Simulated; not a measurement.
With PBE in a plane-wave PAW code, MgS in the rock salt structure (Fm-3m) relaxes to a = 5.230 Å. S has 6 nearest neighbours from 2.61 Å (octahedral); Mg has 6 nearest neighbours from 2.61 Å (octahedral). Its formation energy from the elements is -1.44 eV/atom, with no fitted shifts.

The Kohn–Sham gap is 2.76 eV (indirect). The valence maximum lies at Γ and the conduction minimum at X (3 equivalent valleys). The electron mass is 0.29, 0.29, 0.52 mₑ (principal values).

An equation-of-state fit gives a bulk modulus of 73.9 GPa.

Measured, for comparison: a (Å) 5.188 [static lattice; 0 K; as given in Tamar Goldzak, Xiao Wang, Hong-Zhou Ye et al., The Journal of Chemical Physics (2022), arXiv:2208.04865] against 5.230; B₀ (GPa) 81.0 [static lattice; 0 K; as given in Tamar Goldzak, Xiao Wang, Hong-Zhou Ye et al., The Journal of Chemical Physics (2022), arXiv:2208.04865] against 73.9; ΔH_f (eV/atom) -1.79 [room temperature; 298 K; as given in Yubo Zhang, Daniil A. Kitchaev, Julia Yang et al., npj Computational Materials (2018), doi:10.1038/s41524-018-0065-z] against -1.44. The calculation is for a static lattice.

The PBE relaxation kept the symmetry of its start. The references are the lowest solids computed at this level, not always the standard phases.

Potentials: the later of the program's two PAW sets.
